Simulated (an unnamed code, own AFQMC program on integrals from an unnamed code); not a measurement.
# Al₂H₂ (singlet): AFQMC on the coupled-cluster ladder, cc-pVDZ

Aim: compute Al₂H₂ (singlet) with auxiliary-field quantum Monte Carlo on the same integrals as coupled cluster, and set the energies side by side.


Plan: PBE (unrestricted); CCSD(T) on RHF; r2SCAN (unrestricted); CCSDT(Q) on RHF; PBE0 (unrestricted); B3LYP (unrestricted); CCSDTQ on RHF; CCSD(T) on RHF; wB97M-V (unrestricted); B2PLYP (unrestricted); CCSD(T) on RHF; PBE (unrestricted); r2SCAN (unrestricted); PBE0 (unrestricted); B3LYP (unrestricted); wB97M-V (unrestricted); B2PLYP (unrestricted); Phaseless AFQMC, CISD trial on RHF; Phaseless AFQMC, single-determinant trial on RHF; Free-projection AFQMC, CISD trial on RHF; UHF; CCSD(T) on UHF; CCSDT(Q) on UHF; CCSDTQ on UHF; Phaseless AFQMC, CISD trial on UHF; Phaseless AFQMC, single-determinant trial on UHF.

7 further runs of the same task are left out: 7 that didn't finish.

**1. The geometry**

The geometry is a PBE0/def2-TZVP stationary point (not a proven minimum) of the parent state, kept for this charge and spin.

4 atoms, charge 0, spin multiplicity 1.

Atoms are counted from 1 here; the program's logs count them from 0.

Bond lengths: Al1–Al2 2.300 Å, Al1–H3 1.575 Å, Al2–H4 1.575 Å. Angles: Al2–Al1–H3 180.0°, Al1–Al2–H4 180.0°.

**2. PBE (unrestricted)**

File in.yaml:

```yaml
crystal:
  periodic: [false, false, false]
  atoms:
    - {symbol: Al, position_ang: [0.000000, 0.000000, 1.150006]}
    - {symbol: Al, position_ang: [0.000000, 0.000000, -1.150006]}
    - {symbol: H, position_ang: [0.000000, 0.000000, 2.724549]}
    - {symbol: H, position_ang: [0.000000, 0.000000, -2.724549]}
basis:
  gaussian: {orbitals: cc-pVDZ}
magnetization: {spin_polarized: true, initial_magnetization: 0}
hamiltonian: {xc: {name: PBE}}
output: {orbitals: {seedname: orbitals}}
```

The run is started by

```console
$ dft run in.yaml --threads 1 --pin off --events-out ev --progress --plain --max-ram 5632MiB --backend cpu
```

What it wrote, shortened:

```text
Functional definition: PBE
  name "PBE"
  cite "Perdew, Burke & Ernzerhof, Phys. Rev. Lett. 77, 3865 (1996) doi:10.1103/PhysRevLett.77.3865"
  parent pbe
[...]
448 factors; integrals over basis functions are off by at most 1.0e-3 eV
[...]
mean field -13215.94125749 eV, -485.6768831260 hartree, gradient 2.9e-5 eV, S^2 1.006960; 7 other end points of the search recorded, 0 dependent functions left out
reference -13215.94129693 eV, -485.6768845754 hartree; 14, 14 occupied and 32, 32 virtual orbitals, 448 factors
Total energy: -13215.94129693 eV, -485.6768845754 hartree
```

Run time: 3.1 s. Hardware: 1 thread of AMD EPYC 7R13 (Zen 3), shared host; peak memory 1.5 GiB.

From the report: ⟨S²⟩ of the determinant 1.007 (pure singlet: 0.00). The determinant is far from a pure spin state, so its energy mixes those of several spin states (harmless only where they are near-degenerate, as at dissociation).

**3. CCSD(T) on RHF**

Edit in.yaml of step 2 so:

```diff
@@ -9,4 +9,3 @@
   gaussian: {orbitals: cc-pVDZ}
-magnetization: {spin_polarized: true, initial_magnetization: 0}
-hamiltonian: {xc: {name: PBE}}
-output: {orbitals: {seedname: orbitals}}
+magnetization: {spin_polarized: false}
+correlation: {method: ccsd_t, electrons: outside_noble_gas, hamiltonian_folder: ham}
```

The run is started by

```console
$ dft run in.yaml --threads 1 --pin off --events-out ev --progress --plain --max-ram 16896MiB --backend cuda --devices 0, --max-vram 18GiB
```

What it wrote, shortened:

```text
Functional definition: HF
  name "HF"
  cite "Fock, Z. Phys. 61, 126 (1930) doi:10.1007/BF01340294"
  parent pbe
[...]
448 factors; integrals over basis functions are off by at most 1.0e-3 eV
[...]
mean field -13194.26606963 eV, -484.8803346641 hartree, gradient 5.3e-7 eV, S^2 0.000000; 2 other end points of the search recorded, 0 dependent functions left out; unrestricted orbitals would lower it
[...]
reference -13194.26606963 eV, -484.8803346641 hartree; 4, 4 occupied and 32, 32 virtual orbitals, 448 factors
second order -3.10327157 eV of doubles, -0.00000000 eV of singles
cycle   1  -3.73585527 eV  change   -6.3e-1 eV  update   8.2e-2
[...]
cycle  12  -4.05795897 eV  change   -5.0e-6 eV  update   5.6e-6
perturbative correction -0.15804667 eV, -0.0058081081 hartree
Total energy: -13198.48207527 eV, -485.0352700139 hartree
```

It took 5.5 s on 1 × NVIDIA H100 80GB HBM3 with 1 thread of AMD EPYC 7R13 (Zen 3), shared host; peak host memory 1.5 GiB.

From the report: correlation -4.2160 eV; T1 0.017; largest double amplitude 0.17.

This run also writes the integrals to the folder ham.

**4. r2SCAN (unrestricted)**

Edit in.yaml of step 3 so:

```diff
@@ -9,3 +9,3 @@
   gaussian: {orbitals: cc-pVDZ}
-magnetization: {spin_polarized: false}
-correlation: {method: ccsd_t, electrons: outside_noble_gas, hamiltonian_folder: ham}
+magnetization: {spin_polarized: true, initial_magnetization: 0}
+hamiltonian: {xc: {name: r2SCAN}}
```

The run is started by

```console
$ dft run in.yaml --threads 1 --pin off --events-out ev --progress --plain --max-ram 5632MiB --backend cpu
```

What it wrote, shortened:

```text
Functional definition: r2SCAN
  name "r2SCAN"
  cite "Furness, Kaplan, Ning, Perdew & Sun, J. Phys. Chem. Lett. 11, 8208 (2020) doi:10.1021/acs.jpclett.0c02405"
  cite "Furness, Kaplan, Ning, Perdew & Sun, J. Phys. Chem. Lett. 11, 9248 (2020) doi:10.1021/acs.jpclett.0c03077"
  parent r2scan
[...]
448 factors; integrals over basis functions are off by at most 1.0e-3 eV
[...]
mean field -13222.06279978 eV, -485.9018456559 hartree, gradient 1.7e-5 eV, S^2 1.014388; 8 other end points of the search recorded, 0 dependent functions left out
reference -13222.06281556 eV, -485.9018462356 hartree; 14, 14 occupied and 32, 32 virtual orbitals, 448 factors
Total energy: -13222.06281556 eV, -485.9018462356 hartree
```

Run time: 8 s. Hardware: 1 thread of AMD EPYC 7R13 (Zen 3), shared host; peak memory 1.5 GiB.

From the report: ⟨S²⟩ of the determinant 1.014 (pure singlet: 0.00). The determinant is far from a pure spin state, so its energy mixes those of several spin states (harmless only where they are near-degenerate, as at dissociation).

**5. CCSDT(Q) on RHF**

Edit in.yaml of step 4 so:

```diff
@@ -9,3 +9,3 @@
   gaussian: {orbitals: cc-pVDZ}
-magnetization: {spin_polarized: true, initial_magnetization: 0}
-hamiltonian: {xc: {name: r2SCAN}}
+magnetization: {spin_polarized: false}
+correlation: {method: ccsdt_q, electrons: outside_noble_gas}
```

The run is started by

```console
$ dft run in.yaml --threads 1 --pin off --events-out ev --progress --plain --max-ram 16896MiB --backend cuda --devices 0, --max-vram 18GiB
```

What it wrote, shortened:

```text
Functional definition: HF
  name "HF"
  cite "Fock, Z. Phys. 61, 126 (1930) doi:10.1007/BF01340294"
  parent pbe
[...]
838 factors; integrals over basis functions are off by at most 1.2e-7 eV
[...]
mean field -13194.26609766 eV, -484.8803356941 hartree, gradient 5.2e-7 eV, S^2 0.000000; 2 other end points of the search recorded, 0 dependent functions left out; unrestricted orbitals would lower it
[...]
reference -13194.26609766 eV, -484.8803356941 hartree; 4, 4 occupied and 32, 32 virtual orbitals, 838 factors
second order -3.10331608 eV of doubles, -0.00000000 eV of singles
cycle   1  -3.73586236 eV  change   -6.3e-1 eV  update   9.1e-2
[...]
cycle  22  -4.32979602 eV  change   -1.9e-8 eV  update   2.2e-7
perturbative correction -0.04895207 eV, -0.0017989552 hartree
WARN: these amplitudes may be one of several solutions (largest doubles amplitude 0.76, level shift 0.00 eV)
Total energy: -13198.64484574 eV, -485.0412517181 hartree
```

Wall time 6.5 s (1 × NVIDIA H100 80GB HBM3 with 1 thread of AMD EPYC 7R13 (Zen 3), shared host); peak host memory 1.5 GiB.

From the report: correlation -4.3787 eV; T1 0.018; largest double amplitude 0.76. The report flags that the cluster equations may have other roots.

**6. PBE0 (unrestricted)**

Edit in.yaml of step 5 so:

```diff
@@ -9,3 +9,4 @@
   gaussian: {orbitals: cc-pVDZ}
-magnetization: {spin_polarized: false}
-correlation: {method: ccsdt_q, electrons: outside_noble_gas}
+magnetization: {spin_polarized: true, initial_magnetization: 0}
+hamiltonian: {xc: {name: PBE0}}
+output: {orbitals: {seedname: orbitals}}
```

The run is started by

```console
$ dft run in.yaml --threads 1 --pin off --events-out ev --progress --plain --max-ram 5632MiB --backend cpu
```

What it wrote, shortened:

```text
Functional definition: PBE0
  name "PBE0"
  cite "Adamo & Barone, J. Chem. Phys. 110, 6158 (1999) doi:10.1063/1.478522"
  cite "Perdew, Burke & Ernzerhof, Phys. Rev. Lett. 77, 3865 (1996) doi:10.1103/PhysRevLett.77.3865"
  parent pbe
[...]
448 factors; integrals over basis functions are off by at most 1.0e-3 eV
[...]
mean field -13217.28522461 eV, -485.7262730069 hartree, gradient 1.2e-5 eV, S^2 1.008521; 6 other end points of the search recorded, 0 dependent functions left out
reference -13217.28525425 eV, -485.7262740961 hartree; 14, 14 occupied and 32, 32 virtual orbitals, 448 factors
Total energy: -13217.28525425 eV, -485.7262740961 hartree
```

It took 3.6 s on 1 thread of AMD EPYC 7R13 (Zen 3), shared host; peak memory 1.5 GiB.

From the report: ⟨S²⟩ of the determinant 1.009 (pure singlet: 0.00). The determinant is far from a pure spin state, so its energy mixes those of several spin states (harmless only where they are near-degenerate, as at dissociation).

**7. B3LYP (unrestricted)**

Edit in.yaml of step 6 so:

```diff
@@ -10,3 +10,2 @@
 magnetization: {spin_polarized: true, initial_magnetization: 0}
-hamiltonian: {xc: {name: PBE0}}
-output: {orbitals: {seedname: orbitals}}
+hamiltonian: {xc: {name: B3LYP}}
```

Same command.

What it wrote, shortened:

```text
Functional definition: B3LYP
  name "B3LYP"
  cite "Stephens, Devlin, Chabalowski & Frisch, J. Phys. Chem. 98, 11623 (1994) doi:10.1021/j100096a001"
  cite "Becke, Phys. Rev. A 38, 3098 (1988) doi:10.1103/PhysRevA.38.3098"
  cite "Lee, Yang & Parr, Phys. Rev. B 37, 785 (1988) doi:10.1103/PhysRevB.37.785"
  cite "Vosko, Wilk & Nusair, Can. J. Phys. 58, 1200 (1980) doi:10.1139/p80-159"
[...]
448 factors; integrals over basis functions are off by at most 1.0e-3 eV
[...]
mean field -13224.63083101 eV, -485.9962190628 hartree, gradient 1.8e-5 eV, S^2 1.005648; 6 other end points of the search recorded, 0 dependent functions left out
reference -13224.63106037 eV, -485.9962274917 hartree; 14, 14 occupied and 32, 32 virtual orbitals, 448 factors
Total energy: -13224.63106037 eV, -485.9962274917 hartree
```

Run time: 4.6 s. Hardware: 1 thread of AMD EPYC 7R13 (Zen 3), shared host; peak memory 1.5 GiB.

From the report: ⟨S²⟩ of the determinant 1.006 (pure singlet: 0.00). The determinant is far from a pure spin state, so its energy mixes those of several spin states (harmless only where they are near-degenerate, as at dissociation).

**8. CCSDTQ on RHF**

Edit in.yaml of step 7 so:

```diff
@@ -9,3 +9,3 @@
   gaussian: {orbitals: cc-pVDZ}
-magnetization: {spin_polarized: true, initial_magnetization: 0}
-hamiltonian: {xc: {name: B3LYP}}
+magnetization: {spin_polarized: false}
+correlation: {method: ccsdtq, electrons: outside_noble_gas}
```

The run is started by

```console
$ dft run in.yaml --threads 1 --pin off --events-out ev --progress --plain --max-ram 16896MiB --backend cuda --devices 0, --max-vram 18GiB
```

What it wrote, shortened:

```text
Functional definition: HF
  name "HF"
  cite "Fock, Z. Phys. 61, 126 (1930) doi:10.1007/BF01340294"
  parent pbe
[...]
838 factors; integrals over basis functions are off by at most 1.2e-7 eV
[...]
mean field -13194.26609766 eV, -484.8803356941 hartree, gradient 5.2e-7 eV, S^2 0.000000; 2 other end points of the search recorded, 0 dependent functions left out; unrestricted orbitals would lower it
10 core orbitals not correlated: weight in the atoms' cores, before any rotation towards them, 1.000 or more for the frozen orbitals, at most 0.000 for the correlated occupied ones
reference -13194.26609766 eV, -484.8803356941 hartree; 4, 4 occupied and 32, 32 virtual orbitals, 838 factors
second order -3.10331608 eV of doubles, -0.00000000 eV of singles
cycle   1  -3.73586236 eV  change   -6.3e-1 eV  update   9.1e-2
[...]
cycle  25  -4.37632535 eV  change    7.5e-8 eV  update   4.1e-7
WARN: these amplitudes may be one of several solutions (largest doubles amplitude 0.96, level shift 0.00 eV)
Total energy: -13198.64242301 eV, -485.0411626843 hartree
```

Run time: 12 s. Hardware: 1 × NVIDIA H100 80GB HBM3 with 1 thread of AMD EPYC 7R13 (Zen 3), shared host; peak host memory 1.5 GiB.

From the report: correlation -4.3763 eV; T1 0.018; largest double amplitude 0.96. The report flags that the cluster equations may have other roots.

**9. CCSD(T) on RHF**

Edit in.yaml of step 8 so:

```diff
@@ -8,4 +8,4 @@
 basis:
-  gaussian: {orbitals: cc-pVDZ}
+  gaussian: {orbitals: def2-TZVPP}
 magnetization: {spin_polarized: false}
-correlation: {method: ccsdtq, electrons: outside_noble_gas}
+correlation: {method: ccsd_t, electrons: outside_noble_gas}
```

Same command.

What it wrote, shortened:

```text
Functional definition: HF
  name "HF"
  cite "Fock, Z. Phys. 61, 126 (1930) doi:10.1007/BF01340294"
  parent pbe
[...]
662 factors; integrals over basis functions are off by at most 1.8e-3 eV
[...]
mean field -13194.52242616 eV, -484.8897555928 hartree, gradient 2.9e-6 eV, S^2 0.000000; 2 other end points of the search recorded, 0 dependent functions left out; unrestricted orbitals would lower it
[...]
reference -13194.52242616 eV, -484.8897555928 hartree; 4, 4 occupied and 98, 98 virtual orbitals, 662 factors
second order -3.78941832 eV of doubles, -0.00000000 eV of singles
cycle   1  -4.39758728 eV  change   -6.1e-1 eV  update   8.1e-2
[...]
cycle  12  -4.71809055 eV  change   -2.2e-6 eV  update   7.9e-6
perturbative correction -0.21131031 eV, -0.0077655107 hartree
Total energy: -13199.45182702 eV, -485.0709077331 hartree
```

Run time: 4.9 s. Hardware: 1 × NVIDIA H100 80GB HBM3 with 1 thread of AMD EPYC 7R13 (Zen 3), shared host; peak host memory 1.5 GiB.

From the report: correlation -4.9294 eV; T1 0.017; largest double amplitude 0.16.

**10. wB97M-V (unrestricted)**

Edit in.yaml of step 9 so:

```diff
@@ -8,4 +8,5 @@
 basis:
-  gaussian: {orbitals: def2-TZVPP}
-magnetization: {spin_polarized: false}
-correlation: {method: ccsd_t, electrons: outside_noble_gas}
+  gaussian: {orbitals: cc-pVDZ}
+magnetization: {spin_polarized: true, initial_magnetization: 0}
+hamiltonian: {xc: {name: wB97M-V}}
+output: {orbitals: {seedname: orbitals}}
```

The run is started by

```console
$ dft run in.yaml --threads 1 --pin off --events-out ev --progress --plain --max-ram 5632MiB --backend cpu
```

What it wrote, shortened:

```text
Functional definition: wB97M-V
  name "wB97M-V"
  cite "Mardirossian & Head-Gordon, J. Chem. Phys. 144, 214110 (2016) doi:10.1063/1.4952647"
  cite "Becke, J. Chem. Phys. 107, 8554 (1997) doi:10.1063/1.475007"
  cite "Vydrov & Van Voorhis, J. Chem. Phys. 133, 244103 (2010) doi:10.1063/1.3521275"
  # Of w^i u^j: cxij and so on, Table III.
[...]
  gx(w, u) = 1 - cx + cx01*u + cx10*w
[...]
448 factors; integrals over basis functions are off by at most 1.0e-3 eV
171 factors; integrals over basis functions are off by at most 2.1e-5 eV
[...]
mean field -13222.08520987 eV, -485.9026692116 hartree, gradient 1.1e-5 eV, S^2 1.001029; 6 other end points of the search recorded, 0 dependent functions left out
reference -13222.08525132 eV, -485.9026707349 hartree; 14, 14 occupied and 32, 32 virtual orbitals, 448 factors
Total energy: -13222.08525132 eV, -485.9026707349 hartree
```

Run time: 13 s. Hardware: 1 thread of AMD EPYC 7R13 (Zen 3), shared host; peak memory 1.5 GiB.

From the report: ⟨S²⟩ of the determinant 1.001 (pure singlet: 0.00). The determinant is far from a pure spin state, so its energy mixes those of several spin states (harmless only where they are near-degenerate, as at dissociation).

**11. B2PLYP (unrestricted)**

Edit in.yaml of step 10 so:

```diff
@@ -10,3 +10,3 @@
 magnetization: {spin_polarized: true, initial_magnetization: 0}
-hamiltonian: {xc: {name: wB97M-V}}
-output: {orbitals: {seedname: orbitals}}
+hamiltonian: {xc: {name: B2PLYP}}
+correlation: {electrons: outside_noble_gas}
```

Same command.

What it wrote, shortened:

```text
Functional definition: B2PLYP
  name "B2PLYP"
  cite "Grimme, J. Chem. Phys. 124, 034108 (2006) doi:10.1063/1.2148954"
  cite "Becke, Phys. Rev. A 38, 3098 (1988) doi:10.1103/PhysRevA.38.3098"
  cite "Lee, Yang & Parr, Phys. Rev. B 37, 785 (1988) doi:10.1103/PhysRevB.37.785"
[...]
448 factors; integrals over basis functions are off by at most 1.0e-3 eV
[...]
mean field -13215.74143017 eV, -485.6695396075 hartree, gradient 1.5e-6 eV, S^2 1.009458; 6 other end points of the search recorded, 0 dependent functions left out
10 core orbitals not correlated: weight in the atoms' cores, before any rotation towards them, 1.000 or more for the frozen orbitals, at most 0.000 for the correlated occupied ones
reference -13215.74157475 eV, -485.6695449207 hartree; 4, 4 occupied and 32, 32 virtual orbitals, 448 factors
second order -3.66895629 eV of doubles, -0.00000000 eV of singles
Total energy: -13216.73219295 eV, -485.7059494680 hartree
```

Wall time 2.8 s (1 thread of AMD EPYC 7R13 (Zen 3), shared host); peak memory 1.5 GiB.

From the report: ⟨S²⟩ of the determinant 1.009 (pure singlet: 0.00). The determinant is far from a pure spin state, so its energy mixes those of several spin states (harmless only where they are near-degenerate, as at dissociation).

**12. CCSD(T) on RHF**

Edit in.yaml of step 11 so:

```diff
@@ -8,5 +8,4 @@
 basis:
-  gaussian: {orbitals: cc-pVDZ}
-magnetization: {spin_polarized: true, initial_magnetization: 0}
-hamiltonian: {xc: {name: B2PLYP}}
-correlation: {electrons: outside_noble_gas}
+  gaussian: {orbitals: "def2-QZVPP.json"}
+magnetization: {spin_polarized: false}
+correlation: {method: ccsd_t, electrons: outside_noble_gas}
```

The run is started by

```console
$ dft run in.yaml --threads 1 --pin off --events-out ev --progress --plain --max-ram 16896MiB --backend cuda --devices 0, --max-vram 18GiB
```

What it wrote, shortened:

```text
Functional definition: HF
  name "HF"
  cite "Fock, Z. Phys. 61, 126 (1930) doi:10.1007/BF01340294"
  parent pbe
[...]
1164 factors; integrals over basis functions are off by at most 1.1e-3 eV
[...]
mean field -13194.89382972 eV, -484.9034044219 hartree, gradient 3.0e-6 eV, S^2 0.000000; 2 other end points of the search recorded, 0 dependent functions left out; unrestricted orbitals would lower it
[...]
reference -13194.89382972 eV, -484.9034044219 hartree; 4, 4 occupied and 186, 186 virtual orbitals, 1164 factors
second order -4.07329096 eV of doubles, -0.00000000 eV of singles
cycle   1  -4.59898755 eV  change   -5.3e-1 eV  update   8.0e-2
[...]
cycle  12  -4.91756413 eV  change   -4.3e-6 eV  update   8.7e-6
perturbative correction -0.23165317 eV, -0.0085130970 hartree
Total energy: -13200.04304702 eV, -485.0926346675 hartree
```

Wall time 7 s (1 × NVIDIA H100 80GB HBM3 with 1 thread of AMD EPYC 7R13 (Zen 3), shared host); peak host memory 1.5 GiB.

From the report: correlation -5.1492 eV; T1 0.018; largest double amplitude 0.15.

**13. PBE (unrestricted)**

Edit in.yaml of step 12 so:

```diff
@@ -8,4 +8,5 @@
 basis:
-  gaussian: {orbitals: "def2-QZVPP.json"}
-magnetization: {spin_polarized: false}
-correlation: {method: ccsd_t, electrons: outside_noble_gas}
+  gaussian: {orbitals: def2-TZVP}
+magnetization: {spin_polarized: true, initial_magnetization: 0}
+hamiltonian: {xc: {name: PBE}}
+output: {orbitals: {seedname: orbitals}}
```

The run is started by

```console
$ dft run in.yaml --threads 1 --pin off --events-out ev --progress --plain --max-ram 5632MiB --backend cpu
```

What it wrote, shortened:

```text
Functional definition: PBE
  name "PBE"
  cite "Perdew, Burke & Ernzerhof, Phys. Rev. Lett. 77, 3865 (1996) doi:10.1103/PhysRevLett.77.3865"
  parent pbe
[...]
606 factors; their error is unknown
[...]
mean field -13216.40882329 eV, -485.6940658522 hartree, gradient 5.6e-5 eV, S^2 1.009948; 7 other end points of the search recorded, 0 dependent functions left out
reference -13216.40886326 eV, -485.6940673212 hartree; 14, 14 occupied and 72, 72 virtual orbitals, 606 factors
Total energy: -13216.40886326 eV, -485.6940673212 hartree
```

It took 6 s on 1 thread of AMD EPYC 7R13 (Zen 3), shared host; peak memory 1.5 GiB.

From the report: ⟨S²⟩ of the determinant 1.010 (pure singlet: 0.00). The determinant is far from a pure spin state, so its energy mixes those of several spin states (harmless only where they are near-degenerate, as at dissociation).

**14. r2SCAN (unrestricted)**

Edit in.yaml of step 13 so:

```diff
@@ -10,3 +10,2 @@
 magnetization: {spin_polarized: true, initial_magnetization: 0}
-hamiltonian: {xc: {name: PBE}}
-output: {orbitals: {seedname: orbitals}}
+hamiltonian: {xc: {name: r2SCAN}}
```

The command is unchanged.

What it wrote, shortened:

```text
Functional definition: r2SCAN
  name "r2SCAN"
  cite "Furness, Kaplan, Ning, Perdew & Sun, J. Phys. Chem. Lett. 11, 8208 (2020) doi:10.1021/acs.jpclett.0c02405"
  cite "Furness, Kaplan, Ning, Perdew & Sun, J. Phys. Chem. Lett. 11, 9248 (2020) doi:10.1021/acs.jpclett.0c03077"
  parent r2scan
[...]
606 factors; their error is unknown
[...]
mean field -13222.46567626 eV, -485.9166510934 hartree, gradient 2.5e-5 eV, S^2 1.021120; 7 other end points of the search recorded, 0 dependent functions left out
reference -13222.46569282 eV, -485.9166517020 hartree; 14, 14 occupied and 72, 72 virtual orbitals, 606 factors
Total energy: -13222.46569282 eV, -485.9166517020 hartree
```

Wall time 13 s (1 thread of AMD EPYC 7R13 (Zen 3), shared host); peak memory 1.5 GiB.

From the report: ⟨S²⟩ of the determinant 1.021 (pure singlet: 0.00). The determinant is far from a pure spin state, so its energy mixes those of several spin states (harmless only where they are near-degenerate, as at dissociation).

(Part 1 of 3 ends here.)
